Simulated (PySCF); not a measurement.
# C4H4 (triplet): electronic structure in real space, part 3 of 3

For C4H4 (triplet), the scripts below analyse its density (charges, bond critical points, surface potential), see where an electron leaves and enters and measure its response to a uniform field.

PySCF 2.14.0; Gaussian basis, gas phase. Earlier steps stand in the parts before.

### 5 Response to an electric field (B3LYP/def2-svpd)

Input file input.py:

```python
import numpy as np
from pyscf import gto, scf, dft
from pyscf.scf import atom_ks, atom_hf
from scipy.linalg import block_diag

def solve(mol, dm0=None, hcore=None):
    mf = (dft.UKS if mol.spin else dft.RKS)(mol, xc='b3lyp')
    mf.grids.level = 3
    mf = mf.density_fit(auxbasis='def2-universal-jkfit')
    mf.conv_tol, mf.max_cycle = 1e-8, 80
    if hcore is not None:
        mf.get_hcore = lambda *args: hcore
    mf.kernel(dm0)
    if not mf.converged:
        mf = mf.newton().run(mf.mo_coeff, mf.mo_occ, max_cycle=30)
    assert mf.converged, 'SCF not converged'
    return mf

mol = gto.M(atom='''
C      0.19363     0.99282     0.00000
C      0.99282    -0.19363     0.00000
C     -0.19363    -0.99282     0.00000
C     -0.99282     0.19363     0.00000
H      0.39854     2.04351     0.00000
H      2.04351    -0.39854     0.00000
H     -0.39854    -2.04351     0.00000
H     -2.04351     0.39854     0.00000
''', basis='def2-svpd', charge=0, spin=2, verbose=4)
field = np.array([0.01, 0.0, 0.0])  # atomic units
mol.set_common_orig(mol.atom_charges() @ mol.atom_coords() / mol.atom_charges().sum())
mf = solve(mol)
out = dict(dm0=mf.make_rdm1(), d0=mf.dip_moment(unit='AU'), e0=mf.e_tot)
for name, sign in (('p', 1), ('m', -1)):
    h = mf.get_hcore() + sign * np.einsum('x,xij->ij', field, mol.intor('int1e_r'))
    mi = solve(mol, mf.make_rdm1(), h)
    out.update({'dm' + name: mi.make_rdm1(), 'd' + name: mi.dip_moment(unit='AU'), 'e' + name: mi.e_tot})
# spherically averaged free atoms, for the promolecule
atm = atom_ks.get_atm_nrks(mol, xc='b3lyp')
pro = block_diag(*[(atm[a[0]][2] * atm[a[0]][3]) @ atm[a[0]][2].T for a in mol._atom])
np.savez('result.npz', pro=pro, **out)
```

Command:

```console
> OMP_NUM_THREADS=1 python input.py
```

What it wrote:

```text
[ENV] PYSCF_TMPDIR <dir>
[ENV] PYSCF_MAX_MEMORY 1375
[INPUT] verbose = 4
[INPUT] num. atoms = 8
[INPUT] num. electrons = 28
[INPUT] charge = 0
[INPUT] spin (= nelec alpha-beta = 2S) = 2
[INPUT] symmetry False subgroup None
[INPUT] Mole.unit = angstrom
[INPUT] Symbol           X                Y                Z      unit          X                Y                Z       unit  Magmom
[INPUT]  1 C      0.193630000000   0.992820000000   0.000000000000 AA    0.365907669500   1.876157890991   0.000000000000 Bohr   0.0
[INPUT]  2 C      0.992820000000  -0.193630000000   0.000000000000 AA    1.876157890991  -0.365907669500   0.000000000000 Bohr   0.0
[INPUT]  3 C     -0.193630000000  -0.992820000000   0.000000000000 AA   -0.365907669500  -1.876157890991   0.000000000000 Bohr   0.0
[INPUT]  4 C     -0.992820000000   0.193630000000   0.000000000000 AA   -1.876157890991   0.365907669500   0.000000000000 Bohr   0.0
[INPUT]  5 H      0.398540000000   2.043510000000   0.000000000000 AA    0.753131449684   3.861674232810   0.000000000000 Bohr   0.0
[INPUT]  6 H      2.043510000000  -0.398540000000   0.000000000000 AA    3.861674232810  -0.753131449684   0.000000000000 Bohr   0.0
[INPUT]  7 H     -0.398540000000  -2.043510000000   0.000000000000 AA   -0.753131449684  -3.861674232810   0.000000000000 Bohr   0.0
[INPUT]  8 H     -2.043510000000   0.398540000000   0.000000000000 AA   -3.861674232810   0.753131449684   0.000000000000 Bohr   0.0

nuclear repulsion = 100.01790782712
number of shells = 48
number of NR pGTOs = 160
number of NR cGTOs = 112
basis = def2-svpd
ecp = {}

******** <class 'pyscf.df.df_jk.DFUKS'> ********
method = DFUKS
initial guess = minao
damping factor = 0
level_shift factor = 0
DIIS = <class 'pyscf.scf.diis.CDIIS'>
diis_start_cycle = 1
diis_space = 8
diis_damp = 0
SCF conv_tol = 1e-08
SCF conv_tol_grad = None
SCF max_cycles = 80
direct_scf = False
number electrons alpha = 15  beta = 13
XC library pyscf.dft.libxc version 7.0.0
    S. Lehtola, C. Steigemann, M. J.T. Oliveira, and M. A.L. Marques.,  SoftwareX 7, 1–5 (2018)
XC functionals = b3lyp
    P. J. Stephens, F. J. Devlin, C. F. Chabalowski, and M. J. Frisch.,  J. Phys. Chem. 98, 11623 (1994)
radial grids:
    Treutler-Ahlrichs [JCP 102, 346 (1995); DOI:10.1063/1.469408] (M4) radial grids

becke partition: Becke, JCP 88, 2547 (1988); DOI:10.1063/1.454033
pruning grids: <function nwchem_prune at 0x79b89b385ee0>
grids dens level: 3
symmetrized grids: False
atomic radii adjust function: <function treutler_atomic_radii_adjust at 0x79b89b3863e0>
small_rho_cutoff = 0
Set gradient conv threshold to 0.0001
tot grids = 95704
******** <class 'pyscf.df.df.DF'> ********
auxbasis = def2-universal-jkfit
init E= -155.119955051254
[... the frontier-level lines of each cycle are left out ...]


cycle= 1 E= -154.545041098307  delta_E= 0.575  |g|= 0.183  |ddm|= 4.01
cycle= 2 E= -154.542363320864  delta_E= 0.00268  |g|= 0.203  |ddm|= 0.84
cycle= 3 E= -154.565135975706  delta_E= -0.0228  |g|= 0.0129  |ddm|= 0.276
cycle= 4 E= -154.565229642652  delta_E= -9.37e-05  |g|= 0.00276  |ddm|= 0.0574
cycle= 5 E= -154.56523489795  delta_E= -5.26e-06  |g|= 0.000574  |ddm|= 0.0114
cycle= 6 E= -154.565235352631  delta_E= -4.55e-07  |g|= 6.78e-05  |ddm|= 0.00268
cycle= 7 E= -154.565235358861  delta_E= -6.23e-09  |g|= 5.57e-06  |ddm|= 0.000329
Extra cycle  E= -154.565235358897  delta_E= -3.56e-11  |g|= 1.43e-06  |ddm|= 3.54e-05
converged SCF energy = -154.565235358897  <S^2> = 2.0045467  2S+1 = 3.0030296
Dipole moment(X, Y, Z, A.U.):  0.00000, -0.00000,  0.00000

******** <class 'pyscf.df.df_jk.DFUKS'> ********
method = DFUKS
initial guess = minao
damping factor = 0
level_shift factor = 0
DIIS = <class 'pyscf.scf.diis.CDIIS'>
diis_start_cycle = 1
diis_space = 8
diis_damp = 0
SCF conv_tol = 1e-08
SCF conv_tol_grad = None
SCF max_cycles = 80
direct_scf = False
number electrons alpha = 15  beta = 13
XC library pyscf.dft.libxc version 7.0.0
    S. Lehtola, C. Steigemann, M. J.T. Oliveira, and M. A.L. Marques.,  SoftwareX 7, 1–5 (2018)
XC functionals = b3lyp
    P. J. Stephens, F. J. Devlin, C. F. Chabalowski, and M. J. Frisch.,  J. Phys. Chem. 98, 11623 (1994)
radial grids:
    Treutler-Ahlrichs [JCP 102, 346 (1995); DOI:10.1063/1.469408] (M4) radial grids

becke partition: Becke, JCP 88, 2547 (1988); DOI:10.1063/1.454033
pruning grids: <function nwchem_prune at 0x79b89b385ee0>
grids dens level: 3
symmetrized grids: False
atomic radii adjust function: <function treutler_atomic_radii_adjust at 0x79b89b3863e0>
small_rho_cutoff = 0
Overwritten attributes  get_hcore  of <class 'pyscf.df.df_jk.DFUKS'>
Set gradient conv threshold to 0.0001
tot grids = 95704
******** <class 'pyscf.df.df.DF'> ********
auxbasis = def2-universal-jkfit
init E= -154.565235358897
cycle= 1 E= -154.565638821458  delta_E= -0.000403  |g|= 0.0581  |ddm|= 0.233
cycle= 2 E= -154.560670132607  delta_E= 0.00497  |g|= 0.112  |ddm|= 0.301
cycle= 3 E= -154.567804836598  delta_E= -0.00713  |g|= 0.00347  |ddm|= 0.155
cycle= 4 E= -154.567814554147  delta_E= -9.72e-06  |g|= 0.000417  |ddm|= 0.0153
cycle= 5 E= -154.567814615269  delta_E= -6.11e-08  |g|= 0.000289  |ddm|= 0.0011
cycle= 6 E= -154.56781466186  delta_E= -4.66e-08  |g|= 4.24e-05  |ddm|= 0.00051
cycle= 7 E= -154.567814662542  delta_E= -6.82e-10  |g|= 3.81e-05  |ddm|= 0.00014
Extra cycle  E= -154.567814660706  delta_E= 1.84e-09  |g|= 7.03e-05  |ddm|= 0.000148
converged SCF energy = -154.567814660706  <S^2> = 2.0045414  2S+1 = 3.0030261
Dipole moment(X, Y, Z, A.U.):  0.51655,  0.00003, -0.00000

******** <class 'pyscf.df.df_jk.DFUKS'> ********
method = DFUKS
initial guess = minao
damping factor = 0
level_shift factor = 0
DIIS = <class 'pyscf.scf.diis.CDIIS'>
diis_start_cycle = 1
diis_space = 8
diis_damp = 0
SCF conv_tol = 1e-08
SCF conv_tol_grad = None
SCF max_cycles = 80
direct_scf = False
number electrons alpha = 15  beta = 13
XC library pyscf.dft.libxc version 7.0.0
    S. Lehtola, C. Steigemann, M. J.T. Oliveira, and M. A.L. Marques.,  SoftwareX 7, 1–5 (2018)
XC functionals = b3lyp
    P. J. Stephens, F. J. Devlin, C. F. Chabalowski, and M. J. Frisch.,  J. Phys. Chem. 98, 11623 (1994)
radial grids:
    Treutler-Ahlrichs [JCP 102, 346 (1995); DOI:10.1063/1.469408] (M4) radial grids

becke partition: Becke, JCP 88, 2547 (1988); DOI:10.1063/1.454033
pruning grids: <function nwchem_prune at 0x79b89b385ee0>
grids dens level: 3
symmetrized grids: False
atomic radii adjust function: <function treutler_atomic_radii_adjust at 0x79b89b3863e0>
small_rho_cutoff = 0
Set gradient conv threshold to 0.0001
tot grids = 95704
******** <class 'pyscf.df.df.DF'> ********
auxbasis = def2-universal-jkfit
init E= -154.565235358898
cycle= 1 E= -154.565638821458  delta_E= -0.000403  |g|= 0.0581  |ddm|= 0.233
cycle= 2 E= -154.560670132606  delta_E= 0.00497  |g|= 0.112  |ddm|= 0.301
cycle= 3 E= -154.567804836599  delta_E= -0.00713  |g|= 0.00347  |ddm|= 0.155
cycle= 4 E= -154.567814554147  delta_E= -9.72e-06  |g|= 0.000417  |ddm|= 0.0153
cycle= 5 E= -154.567814615269  delta_E= -6.11e-08  |g|= 0.000289  |ddm|= 0.0011
cycle= 6 E= -154.567814661861  delta_E= -4.66e-08  |g|= 4.24e-05  |ddm|= 0.00051
cycle= 7 E= -154.567814662542  delta_E= -6.81e-10  |g|= 3.81e-05  |ddm|= 0.00014
Extra cycle  E= -154.567814660707  delta_E= 1.83e-09  |g|= 7.03e-05  |ddm|= 0.000148
converged SCF energy = -154.567814660707  <S^2> = 2.0045414  2S+1 = 3.0030261
Dipole moment(X, Y, Z, A.U.): -0.51655, -0.00003,  0.00000
Spherically averaged atomic KS for {'C', 'H'}

******** <class 'pyscf.scf.atom_ks.AtomSphAverageRKS'> ********
method = AtomSphAverageRKS
initial guess = vsap
damping factor = 0
level_shift factor = 0
diis_start_cycle = 1
diis_space = 12
SCF conv_tol = 1e-09
SCF conv_tol_grad = None
SCF max_cycles = 50
direct_scf = True
direct_scf_tol = 1e-13
XC library pyscf.dft.libxc version 7.0.0
    S. Lehtola, C. Steigemann, M. J.T. Oliveira, and M. A.L. Marques.,  SoftwareX 7, 1–5 (2018)
XC functionals = b3lyp
    P. J. Stephens, F. J. Devlin, C. F. Chabalowski, and M. J. Frisch.,  J. Phys. Chem. 98, 11623 (1994)
radial grids:
    Treutler-Ahlrichs [JCP 102, 346 (1995); DOI:10.1063/1.469408] (M4) radial grids

becke partition: Becke, JCP 88, 2547 (1988); DOI:10.1063/1.454033
pruning grids: <function nwchem_prune at 0x79b89b385ee0>
grids dens level: 3
symmetrized grids: False
atomic radii adjust function: <function treutler_atomic_radii_adjust at 0x79b89b3863e0>
User specified grid scheme (100, 434)
small_rho_cutoff = 0
Set gradient conv threshold to 3.16228e-05
tot grids = 24752
init E= 62.3410484517217
cycle= 1 E= 62.3226662203931  delta_E= -0.0184  |g|=    0  |ddm|= 0.545
cycle= 2 E= 62.3172984113327  delta_E= -0.00537  |g|=    0  |ddm|= 0.325
cycle= 3 E= 62.3144400617222  delta_E= -0.00286  |g|=    0  |ddm|= 0.158
cycle= 4 E= 62.314228376604  delta_E= -0.000212  |g|=    0  |ddm|= 0.0632
cycle= 5 E= 62.3141178983411  delta_E= -0.00011  |g|=    0  |ddm|= 0.0315
cycle= 6 E= 62.314109665737  delta_E= -8.23e-06  |g|=    0  |ddm|= 0.0124
cycle= 7 E= 62.3141053934552  delta_E= -4.27e-06  |g|=    0  |ddm|= 0.0062
cycle= 8 E= 62.3141050734988  delta_E= -3.2e-07  |g|=    0  |ddm|= 0.00245
cycle= 9 E= 62.314104907652  delta_E= -1.66e-07  |g|=    0  |ddm|= 0.00122
cycle= 10 E= 62.3141048952181  delta_E= -1.24e-08  |g|=    0  |ddm|= 0.000482
cycle= 11 E= 62.3141048887746  delta_E= -6.44e-09  |g|=    0  |ddm|= 0.000241
cycle= 12 E= 62.3141048880953  delta_E= -6.79e-10  |g|=    0  |ddm|= 3.96e-05
Extra cycle  E= 62.3141048880422  delta_E= -5.32e-11  |g|=    0  |ddm|= 3.15e-05
Atomic HF for atom  C  converged. SCF energy = 62.3141048880422

******** <class 'pyscf.scf.atom_ks.AtomSphAverageRKS'> ********
method = AtomSphAverageRKS
initial guess = vsap
damping factor = 0
level_shift factor = 0
diis_start_cycle = 1
diis_space = 12
SCF conv_tol = 1e-09
SCF conv_tol_grad = None
SCF max_cycles = 50
direct_scf = True
direct_scf_tol = 1e-13
XC library pyscf.dft.libxc version 7.0.0
    S. Lehtola, C. Steigemann, M. J.T. Oliveira, and M. A.L. Marques.,  SoftwareX 7, 1–5 (2018)
XC functionals = b3lyp
    P. J. Stephens, F. J. Devlin, C. F. Chabalowski, and M. J. Frisch.,  J. Phys. Chem. 98, 11623 (1994)
radial grids:
    Treutler-Ahlrichs [JCP 102, 346 (1995); DOI:10.1063/1.469408] (M4) radial grids

becke partition: Becke, JCP 88, 2547 (1988); DOI:10.1063/1.454033
pruning grids: <function nwchem_prune at 0x79b89b385ee0>
grids dens level: 3
symmetrized grids: False
atomic radii adjust function: <function treutler_atomic_radii_adjust at 0x79b89b3863e0>
User specified grid scheme (100, 434)
small_rho_cutoff = 0
Set gradient conv threshold to 3.16228e-05
tot grids = 26240
init E= 99.5806469221475
cycle= 1 E= 99.5721639363011  delta_E= -0.00848  |g|=    0  |ddm|= 0.231
cycle= 2 E= 99.5720776419175  delta_E= -8.63e-05  |g|=    0  |ddm|= 0.0232
cycle= 3 E= 99.5720765246216  delta_E= -1.12e-06  |g|=    0  |ddm|= 0.00264
cycle= 4 E= 99.5720765104276  delta_E= -1.42e-08  |g|=    0  |ddm|= 0.000298
cycle= 5 E= 99.5720765102469  delta_E= -1.81e-10  |g|=    0  |ddm|= 3.36e-05
Extra cycle  E= 99.5720765102446  delta_E= -2.3e-12  |g|=    0  |ddm|= 3.79e-06
Atomic HF for atom  H  converged. SCF energy = 99.5720765102446
```

Run time: 22 s. Hardware: 1 thread of Intel Xeon 6975P-C (Granite Rapids), shared host; peak memory 0.49 GiB.

### 6 Analysis of result.npz

Change of the density in a field of 0.51 V/Å.

The induced dipole is 1.31 D (along the field); α along this axis, from the fields in both directions, is 52 bohr³ (7.7 Å³).

### 7 Results

This closing draws on all 3 parts.

```
                                        quantity            value
                  dipole moment (PBE0/def2-svpd)           0.00 D
                     HOMO, LUMO (PBE0/def2-svpd)  -5.49, -1.76 eV
polarisability along the field (B3LYP/def2-svpd)       51.6 bohr³
```

What this shows: At PBE0/def2-svpd: The highest Hirshfeld charge is on H5, H6, H7 and H8 (+0.05 e), the lowest on C1, C2, C3 and C4 (−0.05 e). The geometry was not optimised at these levels.
